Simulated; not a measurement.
# BSi+ (triplet): one geometry, many settings at distance Si1–B2 = 5.553 Å

What do other methods and options give for BSi+ (triplet) at this geometry, and how long do they take?

Program: an electronic-structure code, Gaussian basis. Level of theory: the settings change from run to run. These are calculated values, not measurements.

17 further runs of the same task are left out: 1 for a known fault of the program, 13 that didn't finish, 3 set aside as unsound or not needed.

**1. The system**

The geometry derives from a PBE0/def2-TZVP stationary point (not a proven minimum). One bond is set to the value named and the two fragments are kept rigid.

2 atoms, charge 1, spin multiplicity 3.

Atoms are counted from 1 here; the program's logs count them from 0.

No contacts short enough for the rule that draws bonds.

**2. CCSD(T) on UHF/cc-pVDZ**

Contents of in.yaml:

```yaml
crystal:
  periodic: [false, false, false]
  atoms:
    - {symbol: Si, position_ang: [0.000000, 0.000000, 0.000000]}
    - {symbol: B, position_ang: [0.000000, 0.000000, 5.553000]}
basis:
  gaussian: {orbitals: cc-pVDZ}
total_charge: 1
magnetization: {spin_polarized: true, initial_magnetization: 2}
hamiltonian: {pseudopotentials: {relativity: scalar}}
correlation: {method: ccsd_t, electrons: valence}
accuracy: high
output: {forces: true}
```

Run with:

```bash
$ dft run in.yaml --threads 1 --pin off --events-out ev --progress --plain --max-ram 2393MiB
```

Standard output, shortened:

```text
Functional definition: HF
  name "HF"
  cite "Fock, Z. Phys. 61, 126 (1930) doi:10.1007/BF01340294"
  parent pbe
[...]
553 factors; integrals over basis functions are off by at most 2.6e-9 eV
[...]
mean field -8534.92052445 eV, -313.6525440965 hartree, gradient 3.7e-8 eV, S^2 2.019598; 34 other end points of the search recorded, 0 dependent functions left out
determinant -8534.92052445 eV, -313.6525440965 hartree, with singles and doubles -8537.97863048 eV, -313.7649274205 hartree
determinant -8534.89139554 eV, -313.6514736291 hartree, with singles and doubles -8537.92869281 eV, -313.7630922450 hartree
determinant -8534.82008764 eV, -313.6488531119 hartree, with singles and doubles -8537.86199677 eV, -313.7606412105 hartree
determinant -8534.81937862 eV, -313.6488270558 hartree, with singles and doubles -8537.86065688 eV, -313.7605919706 hartree
determinant -8534.81697211 eV, -313.6487386182 hartree, with singles and doubles -8537.85383635 eV, -313.7603413206 hartree
determinant -8534.52227814 eV, -313.6379088147 hartree, with singles and doubles -8537.92405371 eV, -313.7629217611 hartree
determinant -8534.52197803 eV, -313.6378977859 hartree, with singles and doubles -8537.90646451 eV, -313.7622753699 hartree
determinant -8534.36594423 eV, -313.6321636496 hartree, with singles and doubles -8537.70764862 eV, -313.7549690208 hartree
[...]
determinant -8534.82008764 eV, -313.6488531119 hartree, with singles and doubles -8537.86061698 eV, -313.7605905043 hartree
determinant -8534.81937862 eV, -313.6488270558 hartree, with singles and doubles -8537.85893145 eV, -313.7605285622 hartree
determinant -8534.81697211 eV, -313.6487386182 hartree, with singles and doubles -8537.85639959 eV, -313.7604355182 hartree
determinant -8534.52227814 eV, -313.6379088147 hartree, with singles and doubles -8537.98305864 eV, -313.7650901524 hartree
determinant -8534.52197803 eV, -313.6378977859 hartree, with singles and doubles -8537.98419991 eV, -313.7651320930 hartree
determinant -8534.36594423 eV, -313.6321636496 hartree, with singles and doubles -8537.70005407 eV, -313.7546899260 hartree
6 core orbitals not correlated: weight in the atoms' cores, before any rotation towards them, 1.000 or more for the frozen orbitals, at most 0.000 for the correlated occupied ones
reference -8534.92052445 eV, -313.6525440965 hartree; 4, 2 occupied and 22, 24 virtual orbitals, 553 factors
second order -1.94552948 eV of doubles, -0.00000000 eV of singles
cycle   1  -3.06157273 eV  change    5.0e-7 eV  update   5.7e-6
[...]
cycle  20  -3.06157344 eV  change   1.9e-10 eV  update  7.0e-10
perturbative correction -0.04731500 eV, -0.0017387943 hartree
[...]
Total energy: -8538.02941288 eV, -313.7667936393 hartree
Relativity: scalar
Atom 0 at     0.000000     0.000000     0.000000 Å, force    -0.000000     0.000000     0.148072 eV/Å
Atom 1 at     0.000000     0.000000     5.553000 Å, force     0.000000    -0.000000    -0.148072 eV/Å
Dipole moment:     0.000000    -0.000000    -0.687334 e Å
```

Wall time 9.5 s (1 thread of Arm Neoverse V1, shared host).

From the report: ⟨S²⟩ of the determinant 2.020 (pure triplet: 2.00); correlation -3.1089 eV; T1 0.062; largest double amplitude 0.13.

**3. CASSCF(6,6)/cc-pVDZ**

Contents of in.yaml:

```yaml
crystal:
  periodic: [false, false, false]
  atoms:
    - {symbol: Si, position_ang: [0.000000, 0.000000, 0.000000]}
    - {symbol: B, position_ang: [0.000000, 0.000000, 5.553000]}
basis:
  gaussian: {orbitals: cc-pVDZ}
total_charge: 1
magnetization: {spin_polarized: false, initial_magnetization: 2}
correlation: {active_space: {window: {electrons: 6, orbitals: 6}, states: [{multiplicity: 3, weights: [1, 1]}, {multiplicity: 5, weights: [1]}], root: 1}}
```

Same command.

Standard output, shortened:

```text
Functional definition: HF
  name "HF"
  cite "Fock, Z. Phys. 61, 126 (1930) doi:10.1007/BF01340294"
  parent pbe
[...]
540 factors; integrals over basis functions are off by at most 3.5e-8 eV
[...]
mean field -8519.75403354 eV, -313.0951858359 hartree, gradient 4.3e-6 eV, S^2 2.000000; 23 other end points of the search recorded, 0 dependent functions left out
reference -8519.75403354 eV, -313.0951858359 hartree; 10, 8 occupied and 22, 24 virtual orbitals, 540 factors
state -8520.59351566 eV, -313.1260362347 hartree
state -8520.49103719 eV, -313.1222702206 hartree
state -8517.93094178 eV, -313.0281884495 hartree
the orbitals are reached from a further start. From the first start the search ends at -8519.22206410 eV, -313.0756363196 hartree
Total energy: -8520.49103719 eV, -313.1222702206 hartree
```

Run time: 10 s. Hardware: 1 thread of Arm Neoverse V1, shared host.

From the report: 400 determinants; active occupations (of the averaged states) 1.96, 1.62, 1.00, 0.69, 0.69, 0.04.

**4. NEVPT2(2,4)/6-31G**

Contents of in.yaml:

```yaml
crystal:
  periodic: [false, false, false]
  atoms:
    - {symbol: Si, position_ang: [0.000000, 0.000000, 0.000000]}
    - {symbol: B, position_ang: [0.000000, 0.000000, 5.553000]}
basis:
  gaussian: {orbitals: 6-31G}
total_charge: 1
magnetization: {spin_polarized: false, initial_magnetization: 2}
correlation: {method: sc_nevpt2, electrons: outside_noble_gas, active_space: {window: {electrons: 2, orbitals: 4}}}
scf: {lower_state_search: off}
```

Launched as before.

Standard output, shortened:

```text
Functional definition: HF
  name "HF"
  cite "Fock, Z. Phys. 61, 126 (1930) doi:10.1007/BF01340294"
  parent pbe
[...]
266 factors; integrals over basis functions are off by at most 2.9e-4 eV
[...]
mean field -8518.94929687 eV, -313.0656123089 hartree, gradient 2.2e-6 eV, S^2 2.000000; 0 other end points of the search recorded, 0 dependent functions left out
reference -8518.94929687 eV, -313.0656123089 hartree; 10, 8 occupied and 12, 14 virtual orbitals, 266 factors
state -8518.99130122 eV, -313.0671559402 hartree
state -8518.99130122 eV, -313.0671559402 hartree; corrected -8520.13202763 eV, -313.1090768624 hartree
Total energy: -8520.13202763 eV, -313.1090768624 hartree
Checks for a lower state left out: stability, starts, cluster_reference, orbital_swaps, neighbouring_geometries, increment
```

Run time: 0.27 s. Hardware: 1 thread of Arm Neoverse V1, shared host.

From the report: 8 determinants; active occupations 1.00, 1.00, 0.00, 0.00.

**5. CCSD on UHF/def2-mTZVP**

Contents of in.yaml:

```yaml
crystal:
  periodic: [false, false, false]
  atoms:
    - {symbol: Si, position_ang: [0.000000, 0.000000, 0.000000]}
    - {symbol: B, position_ang: [0.000000, 0.000000, 5.553000]}
basis:
  gaussian: {orbitals: def2-mTZVP}
total_charge: 1
magnetization: {spin_polarized: true, initial_magnetization: 2}
correlation: {method: ccsd, electrons: outside_noble_gas, diis_vectors: 12}
output: {forces: true}
```

Launched as before.

Standard output, shortened:

```text
Functional definition: HF
  name "HF"
  cite "Fock, Z. Phys. 61, 126 (1930) doi:10.1007/BF01340294"
  parent pbe
[...]
354 factors; integrals over basis functions are off by at most 7.7e-4 eV
[...]
mean field -8519.94736555 eV, -313.1022906561 hartree, gradient 2.0e-6 eV, S^2 2.010006; 31 other end points of the search recorded, 0 dependent functions left out
determinant -8519.94736555 eV, -313.1022906561 hartree, with singles and doubles -8522.85160704 eV, -313.2090195623 hartree
determinant -8519.91687358 eV, -313.1011700969 hartree, with singles and doubles -8522.79932855 eV, -313.2070983635 hartree
determinant -8519.84202713 eV, -313.0984195405 hartree, with singles and doubles -8522.72542478 eV, -313.2043824498 hartree
determinant -8519.84107737 eV, -313.0983846375 hartree, with singles and doubles -8522.72344536 eV, -313.2043097074 hartree
[...]
determinant -8519.59654159 eV, -313.0893981136 hartree, with singles and doubles -8522.85074733 eV, -313.2089879686 hartree
determinant -8519.43142932 eV, -313.0833303496 hartree, with singles and doubles -8522.51266642 eV, -313.1965637244 hartree
6 core orbitals not correlated: weight in the atoms' cores, before any rotation towards them, 1.000 or more for the frozen orbitals, at most 0.000 for the correlated occupied ones
reference -8519.94736555 eV, -313.1022906561 hartree; 4, 2 occupied and 31, 33 virtual orbitals, 354 factors
second order -1.92069811 eV of doubles, -0.00000000 eV of singles
cycle   1  -2.90914810 eV  change    1.6e-7 eV  update   2.2e-6
[...]
cycle   7  -2.90914837 eV  change    2.4e-9 eV  update   9.1e-9
[...]
Total energy: -8522.85651392 eV, -313.2091998869 hartree
Atom 0 at     0.000000     0.000000     0.000000 Å, force     0.000000    -0.000000     0.132408 eV/Å
Atom 1 at     0.000000     0.000000     5.553000 Å, force    -0.000000     0.000000    -0.132408 eV/Å
Dipole moment:    -0.000000     0.000000    -0.827674 e Å
```

It took 9.5 s on 1 thread of Arm Neoverse V1, shared host.

From the report: ⟨S²⟩ of the determinant 2.010 (pure triplet: 2.00); correlation -2.9091 eV; T1 0.062; largest double amplitude 0.11.

**6. CCSD on UHF/def2-SVP**

Contents of in.yaml:

```yaml
crystal:
  periodic: [false, false, false]
  atoms:
    - {symbol: Si, position_ang: [0.000000, 0.000000, 0.000000]}
    - {symbol: B, position_ang: [0.000000, 0.000000, 5.553000]}
basis:
  gaussian: {orbitals: def2-SVP}
total_charge: 1
magnetization: {spin_polarized: true, initial_magnetization: 2}
correlation: {method: ccsd, electrons: valence}
```

The command is unchanged.

Standard output, shortened:

```text
Functional definition: HF
  name "HF"
  cite "Fock, Z. Phys. 61, 126 (1930) doi:10.1007/BF01340294"
  parent pbe
[...]
310 factors; integrals over basis functions are off by at most 3.3e-4 eV
[...]
mean field -8516.51566577 eV, -312.9761780152 hartree, gradient 3.7e-6 eV, S^2 2.016177; 32 other end points of the search recorded, 0 dependent functions left out
determinant -8516.51566577 eV, -312.9761780152 hartree, with singles and doubles -8519.51848713 eV, -313.0865296648 hartree
determinant -8516.48743549 eV, -312.9751405719 hartree, with singles and doubles -8519.47492237 eV, -313.0849286895 hartree
determinant -8516.41688455 eV, -312.9725478725 hartree, with singles and doubles -8519.40665507 eV, -313.0824199125 hartree
determinant -8516.41663791 eV, -312.9725388087 hartree, with singles and doubles -8519.40570347 eV, -313.0823849421 hartree
[...]
determinant -8516.41663791 eV, -312.9725388087 hartree, with singles and doubles -8519.40447041 eV, -313.0823396279 hartree
determinant -8516.41662033 eV, -312.9725381626 hartree, with singles and doubles -8519.40445041 eV, -313.0823388929 hartree
determinant -8516.41431919 eV, -312.9724535971 hartree, with singles and doubles -8519.40218480 eV, -313.0822556331 hartree
determinant -8516.41430044 eV, -312.9724529081 hartree, with singles and doubles -8519.40215771 eV, -313.0822546377 hartree
determinant -8515.88645137 eV, -312.9530548128 hartree, with singles and doubles -8519.17336272 eV, -313.0738465770 hartree
6 core orbitals not correlated: weight in the atoms' cores, before any rotation towards them, 1.000 or more for the frozen orbitals, at most 0.000 for the correlated occupied ones
reference -8516.51566577 eV, -312.9761780152 hartree; 4, 2 occupied and 22, 24 virtual orbitals, 310 factors
second order -1.93817913 eV of doubles, -0.00000000 eV of singles
cycle   1  -3.00441512 eV  change    3.9e-7 eV  update   4.3e-6
Total energy: -8519.52008088 eV, -313.0865882342 hartree
```

Run time: 6 s. Hardware: 1 thread of Arm Neoverse V1, shared host.

From the report: ⟨S²⟩ of the determinant 2.016 (pure triplet: 2.00); correlation -3.0044 eV; T1 0.049; largest double amplitude 0.14.

**7. CCSDT(Q) on UHF/cc-pVDZ**

Changes to in.yaml since step 6:

```diff
@@ -6,5 +6,6 @@
 basis:
-  gaussian: {orbitals: def2-SVP}
+  gaussian: {orbitals: cc-pVDZ}
 total_charge: 1
 magnetization: {spin_polarized: true, initial_magnetization: 2}
-correlation: {method: ccsd, electrons: valence}
+correlation: {method: ccsdt_q, electrons: outside_noble_gas}
+accuracy: high
```

The command is unchanged.

Standard output, shortened:

```text
Functional definition: HF
  name "HF"
  cite "Fock, Z. Phys. 61, 126 (1930) doi:10.1007/BF01340294"
  parent pbe
[...]
553 factors; integrals over basis functions are off by at most 2.6e-9 eV
[...]
mean field -8519.95580472 eV, -313.1026007901 hartree, gradient 3.9e-8 eV, S^2 2.019671; 35 other end points of the search recorded, 0 dependent functions left out
determinant -8519.95580472 eV, -313.1026007901 hartree, with singles and doubles -8523.01625244 eV, -313.2150701694 hartree
determinant -8519.92655760 eV, -313.1015259782 hartree, with singles and doubles -8522.96584583 eV, -313.2132177606 hartree
determinant -8519.85526840 eV, -313.0989061482 hartree, with singles and doubles -8522.89919376 eV, -313.2107683421 hartree
determinant -8519.85456577 eV, -313.0988803272 hartree, with singles and doubles -8522.89784819 eV, -313.2107188933 hartree
[...]
determinant -8519.56636172 eV, -313.0882890235 hartree, with singles and doubles -8523.02196464 eV, -313.2152800889 hartree
determinant -8519.56532346 eV, -313.0882508684 hartree, with singles and doubles -8523.02344005 eV, -313.2153343090 hartree
determinant -8519.41098205 eV, -313.0825789263 hartree, with singles and doubles -8522.74600070 eV, -313.2051386010 hartree
6 core orbitals not correlated: weight in the atoms' cores, before any rotation towards them, 1.000 or more for the frozen orbitals, at most 0.000 for the correlated occupied ones
reference -8519.95580472 eV, -313.1026007901 hartree; 4, 2 occupied and 22, 24 virtual orbitals, 553 factors
second order -1.94589410 eV of doubles, -0.00000000 eV of singles
cycle   1  -2.60479273 eV  change   -6.6e-1 eV  update   8.7e-2
[...]
cycle  82  -3.14769149 eV  change   3.5e-10 eV  update  7.5e-10
perturbative correction -0.00223075 eV, -0.0000819785 hartree
Total energy: -8523.10572696 eV, -313.2183582974 hartree
```

It took 15 s on 1 thread of Arm Neoverse V1, shared host.

From the report: ⟨S²⟩ of the determinant 2.020 (pure triplet: 2.00); correlation -3.1499 eV; T1 0.121; largest double amplitude 0.13.

**8. The runs in one table**

Where basis and cores are those of an earlier FCI/cc-pVDZ run (-8523.1068 eV), and the state is the same kind, the miss against it is given.

| level | correlated | functions | energy (eV) | from FCI (meV) | time |
| --- | --- | --- | --- | --- | --- |
| CCSD(T) on UHF/cc-pVDZ (relativity set) | valence | 32 | -8538.0294 |  | 9.5 s |
| CASSCF(6,6)/cc-pVDZ (excited root 1 of an average) |  | 32 | -8520.4910 |  | 10 s |
| NEVPT2(2,4)/6-31G | outside noble gas | 22 | -8520.1320 |  | 0.27 s |
| CCSD on UHF/def2-mTZVP | outside noble gas | 41 | -8522.8565 |  | 9.5 s |
| CCSD on UHF/def2-SVP | valence | 32 | -8519.5201 |  | 6 s |
| CCSDT(Q) on UHF/cc-pVDZ | outside noble gas | 32 | -8523.1057 | 1.1 | 15 s |

**9. Outcome**

| quantity | value |
| --- | --- |
| runs | 6 |
| quickest | NEVPT2(2,4)/6-31G, 0.27 s |
| slowest | CCSDT(Q) on UHF/cc-pVDZ, 15 s |

Total energies in different bases, with other cores or another treatment of relativity can't be set against each other. CCSDT(Q) on UHF/cc-pVDZ took 54 times as long as NEVPT2(2,4)/6-31G; the jobs differ in more than the method.
